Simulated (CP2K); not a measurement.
# Pade/SZV-MOLOPT-SR-GTH (core potential) run of C3H2O (SMILES O=c1cc1)

What is the vertical ionisation energy of C3H2O at Pade/SZV-MOLOPT-SR-GTH (core potential)? 

The calculation is run with CP2K 2026.2.

2 further runs of the same task are left out: 2 set aside as unsound or not needed.

**What is known from experiment.**

Millimetre and submillimetre rotational spectroscopy of the gas gives, for the main isotopolog in its ground vibrational state, A₀ = 32040.6859 ± 0.0005 MHz and B₀ = 7825.00076 ± 0.00005 MHz [1]. These constants, like those below, refer to Watson's S reduction, and the uncertainties are one standard deviation [1].

Millimetre spectra of samples with natural isotopic composition give B₀ = 7816.5529 ± 0.0002 MHz with ¹³C at the carbonyl carbon, 7709.4761 ± 0.0001 MHz with ¹³C at one of the CH carbons, and 7344.8771 ± 0.0003 MHz with ¹⁸O [1]. For deuterium-enriched samples, A₀, B₀ and C₀ are 28049.092 ± 0.003, 7510.3156 ± 0.0001 and 5916.1823 ± 0.0001 MHz for the singly deuterated species, and 24535.524 ± 0.001, 7254.9417 ± 0.0001 and 5591.7853 ± 0.0001 MHz for the doubly deuterated one [1].

All these constants are averaged over zero-point vibration. For the main isotopolog, the equilibrium geometry given below implies static A and B values roughly half a per cent above the measured ones, a shift that far exceeds the experimental uncertainties.

A structure fit to the rotational constants of six isotopologs, with vibrational corrections calculated by all-electron MP2, gives semi-empirical equilibrium bond lengths of 120.05 ± 0.12 pm for C=O, 142.87 ± 0.10 pm for C–C, 134.468 ± 0.004 pm for C=C and 107.85 ± 0.02 pm for C–H [1]. The ring angle at the carbonyl carbon is 56.14 ± 0.04°, and the angle between the C–C and C–H bonds at a CH carbon is 153.73 ± 0.03° [1].

This geometry can be compared directly with an optimised structure, but it is not purely experimental, and the standard deviations of the fit may not cover errors in the calculated corrections. The C=O and C–C lengths are the least certain of the four, probably because the carbonyl carbon lies near the centre of mass: ¹³C substitution there lowers B₀ by only 8.448 MHz.

The dipole moment, quoted from earlier work, is 4.39 D and lies along the a axis, which coincides with the CO bond [1].

Sources

[1] "Rotational spectroscopy of isotopic cyclopropenone, $c$-H$_2$C$_3$O, and determination of its equilibrium structure" (2021, arXiv:2102.03570)

This is context; the session makes no direct comparison.

## (1) The structure to begin with

The species is C3H2O (6 atoms), meant as a singlet with charge 0. SMILES: `O=c1cc1`. The coordinates come from a PBE0-D4/def2-TZVP relaxation.

Bond lengths: O1–C2 1.196 Å, C2–C3 1.424 Å, C2–C4 1.424 Å, C3–C4 1.339 Å, C3–H5 1.083 Å, C4–H6 1.083 Å. Angles: O1–C2–C3 152.0°, O1–C2–C4 152.0°, C3–C2–C4 56.1°, C2–C3–C4 62.0°, C2–C4–C3 62.0°, C2–C3–H5 154.0°, C4–C3–H5 144.1°, C2–C4–H6 154.0°, C3–C4–H6 144.1°.

## (2) The energy at Pade/SZV-MOLOPT-SR-GTH (core potential)

Contents of calc.inp:

```
&force_eval
  method Quickstep
  &dft
    basis_set_file_name BASIS_MOLOPT
    potential_file_name GTH_POTENTIALS
    charge 0
    multiplicity 1
    ! Quickstep
    &qs
      method GPW
      eps_default 1.0E-10
    &end qs
    &mgrid
      cutoff 400
      rel_cutoff 50
      ngrids 4
    &end mgrid
    &poisson
      periodic NONE
      poisson_solver MULTIPOLE
    &end poisson
    ! SCF settings
    &scf
      scf_guess ATOMIC
      eps_scf 1.0E-06
      max_scf 100
      added_mos 3
      &diagonalization
        algorithm STANDARD
      &end diagonalization
      &mixing
        method PULAY_MIXING
        alpha 0.2
        nbuffer 8
      &end mixing
    &end scf
    ! functional
    &xc
      &xc_functional PADE
      &end xc_functional
    &end xc
    ! extra output
    &print
      &moments
        periodic F
        reference COM
        max_moment 1
      &end moments
      &mo ON
        energies T
        occupation_numbers T
        ndigits 6
        &each
          qs_scf 0
        &end each
        add_last NUMERIC
      &end mo
      &hirshfeld OFF
      &end hirshfeld
    &end print
  &end dft
  ! structure
  &subsys
    ! box in angstrom
    &cell
      abc [angstrom] 9.7 10.1 9
      periodic NONE
    &end cell
    &coord
      UNIT bohr
      O     -0.0366796    -3.5163268     1.6096876
      C     -0.0152312    -1.4606260     0.6686229
      C      1.1132377     0.4334843    -0.8735637
      C     -1.0986868     0.9635714     0.2340426
      H      2.5732779     1.1776962    -2.0985787
      H     -2.5358991     2.4022010     0.4598271
    &end coord
    &topology
      &center_coordinates
      &end center_coordinates
    &end topology
    &kind O
      basis_set SZV-MOLOPT-SR-GTH-q6
      potential GTH-PADE-q6
    &end kind
    &kind C
      basis_set SZV-MOLOPT-SR-GTH-q4
      potential GTH-PADE-q4
    &end kind
    &kind H
      basis_set SZV-MOLOPT-SR-GTH-q1
      potential GTH-PADE-q1
    &end kind
  &end subsys
&end force_eval

&global
  project calc
  run_type ENERGY
  print_level MEDIUM
&end global
```

On the command line:

```console
$ OMP_NUM_THREADS=1 cp2k.psmp calc.inp > calc.out
```

Standard output:

```text
CP2K| version string:                                       CP2K version 2026.2
[...]
 GLOBAL| Method name                                                        CP2K
[...]
 GLOBAL| Run type                                                         ENERGY
[...]
 DFT| Spin restricted Kohn-Sham (RKS) calculation                            RKS
 DFT| Multiplicity                                                             1
[...]
 DFT| Charge                                                                   0
[...]
 FUNCTIONAL| PADE:
 QS| Method:                                                                 GPW
[...]
 QS| Density cutoff [a.u.]:                                                200.0
[...]
 QS| Relative density cutoff [a.u.]:                                        25.0
[...]
                             - Atoms:                                          6
[...]
                             - Spherical basis functions:                     18
[...]
 Number of electrons:                                                         20
[...]
     1 NoMix/Diag. 0.20E+00    0.3     1.53813543       -33.3530497699 -3.34E+01
[...]
    15 Pulay/Diag. 0.20E+00    0.4     0.00000063       -33.9498215555  4.30E-06
  *** SCF run converged in    15 steps ***
[...]
  Overlap energy of the core charge distribution:               0.00000517856690
  Self energy of the core charge distribution:                -82.64988603798312
  Core Hamiltonian energy:                                     25.09800928283761
  Hartree energy:                                              32.77739487177723
  Exchange-correlation energy:                                 -9.17534485073610
  Total energy:                                               -33.94982155553748
[...]
                     Mulliken Population Analysis
 #  Atom  Element  Kind  Atomic population                           Net charge
       1     O        1          6.437362                             -0.437362
       2     C        2          3.727748                              0.272252
       3     C        2          4.075012                             -0.075012
       4     C        2          4.075115                             -0.075115
       5     H        3          0.842351                              0.157649
       6     H        3          0.842412                              0.157588
 # Total charge                             20.000000                  0.000000
[...]
  Dipole moment [Debye]
    X=  0.4161503E-01 Y=  0.3993521E+01 Z= -0.1829661E+01  Total=      4.3929041
 ENERGY| Total FORCE_EVAL ( QS ) energy [hartree]            -33.949821555537483
[...]
```

Wall time 7.8 s (1 thread of Arm Neoverse V1, shared host); peak memory 1.2 GiB.

## (3) The doublet cation at the same level

Contents of molecule.xyz:

```xyz
6

O     -0.019410    -1.860760     0.851810
C     -0.008060    -0.772930     0.353820
C      0.589100     0.229390    -0.462270
C     -0.581400     0.509900     0.123850
H      1.361720     0.623210    -1.110520
H     -1.341940     1.271190     0.243330
```

Contents of gas.inp:

```
&global
   project gas
   run_type ENERGY
   print_level MEDIUM
&end global
&force_eval
   method Quickstep
   &dft
      basis_set_file_name BASIS_MOLOPT
      potential_file_name GTH_POTENTIALS
      charge 1
      multiplicity 2
      uks T
      &qs
         method GPW
         eps_default 1.0E-10
      &end qs
      &mgrid
         cutoff 400
         rel_cutoff 50
         ngrids 4
      &end mgrid
      &poisson
         periodic NONE
         poisson_solver MULTIPOLE
      &end poisson
      &scf
         scf_guess ATOMIC
         eps_scf 1.0E-06
         max_scf 40
         &ot ON
            minimizer DIIS
            preconditioner FULL_ALL
         &end ot
         &outer_scf
            eps_scf 1.0E-06
            max_scf 10
         &end outer_scf
      &end scf
      &xc
         &xc_functional PADE
         &end xc_functional
      &end xc
      &print
         &moments
            periodic F
            reference COM
            max_moment 1
         &end moments
         &mo_cubes
            nlumo 1
            nhomo -1
            write_cube F
         &end mo_cubes
         &hirshfeld OFF
         &end hirshfeld
      &end print
   &end dft
   &subsys
      &cell
         abc [angstrom] 9.7 10.1 9
         periodic NONE
      &end cell
      &topology
         coord_file_name molecule.xyz
         coord_file_format XYZ
         &center_coordinates
         &end center_coordinates
      &end topology
      &kind O
         basis_set SZV-MOLOPT-SR-GTH-q6
         potential GTH-PADE-q6
      &end kind
      &kind C
         basis_set SZV-MOLOPT-SR-GTH-q4
         potential GTH-PADE-q4
      &end kind
      &kind H
         basis_set SZV-MOLOPT-SR-GTH-q1
         potential GTH-PADE-q1
      &end kind
   &end subsys
&end force_eval
```

On the command line:

```console
$ OMP_NUM_THREADS=1 cp2k.psmp -i gas.inp -o gas.out
```

Standard output:

```text
CP2K| version string:                                       CP2K version 2026.2
[...]
 GLOBAL| Method name                                                        CP2K
[...]
 GLOBAL| Run type                                                         ENERGY
[...]
 DFT| Spin unrestricted (spin-polarized) Kohn-Sham calculation               UKS
 DFT| Multiplicity                                                             2
[...]
 DFT| Charge                                                                   1
[...]
 FUNCTIONAL| PADE:
 QS| Method:                                                                 GPW
[...]
 QS| Density cutoff [a.u.]:                                                200.0
[...]
 QS| Relative density cutoff [a.u.]:                                        25.0
[...]
                             - Atoms:                                          6
[...]
                             - Spherical basis functions:                     18
[...]
 Number of electrons:                                                         10
[...]
     1 OT DIIS     0.15E+00    0.6     0.18853611       -31.7803669105 -3.18E+01
[...]
     3 OT DIIS     0.15E+00    0.8     0.00000070       -33.5668731122 -3.41E-10
  *** SCF run converged in     3 steps ***
[...]
  Overlap energy of the core charge distribution:               0.00000517856853
  Self energy of the core charge distribution:                -82.64988603798312
  Core Hamiltonian energy:                                     23.53879057915633
  Hartree energy:                                              34.14899717899767
  Exchange-correlation energy:                                 -8.60478001095405
  Total energy:                                               -33.56687311221464
[...]
                     Mulliken Population Analysis
 #  Atom  Element  Kind  Atomic population (alpha,beta) Net charge  Spin moment
       1     O        1         3.396382     2.707916    -0.104298     0.688465
       2     C        2         1.812511     1.815410     0.372080    -0.002899
       3     C        2         2.023065     1.887170     0.089765     0.135895
       4     C        2         2.023116     1.887187     0.089698     0.135929
       5     H        3         0.372443     0.351136     0.276420     0.021307
       6     H        3         0.372483     0.351181     0.276336     0.021302
 # Total charge and spin       10.000000     9.000000     1.000000     1.000000
[...]
  Dipole moment [Debye]
    X=  0.4426177E-01 Y=  0.4194494E+01 Z= -0.1920963E+01  Total=      4.6136573
[...]
 HOMO - LUMO gap [eV] :    1.767206
 ENERGY| Total FORCE_EVAL ( QS ) energy [hartree]            -33.566873112214637
[...]
```

Wall time 35 s (1 thread of Arm Neoverse V1, shared host); peak memory 0.76 GiB.

## (4) Results

At Pade/SZV-MOLOPT-SR-GTH (core potential):

| quantity | value |
| --- | --- |
| singlet C3H2O: total energy | -33.94982 Eh |
| singlet C3H2O: dipole moment | 4.39 D |
| singlet C3H2O: HOMO energy | -5.39 eV |
| singlet C3H2O: LUMO energy | -1.64 eV |
| singlet C3H2O: HOMO–LUMO gap | 3.75 eV |
| doublet cation: total energy | -33.56687 Eh |
| doublet cation: HOMO energy (highest over α and β) | -16.72 eV |
| doublet cation: LUMO energy (lowest over α and β) | -15.34 eV |
| doublet cation: ⟨S²⟩ | 0.752 |
| vertical ionisation energy (to the doublet cation) | 10.421 eV |

In words: Removing an electron at fixed nuclei costs 10.42 eV (240 kcal/mol). −ε(HOMO) before ionisation, 5.39 eV, is 5.03 eV below this ionisation energy. In a minimal basis such a difference can be off by several eV, whatever the method.
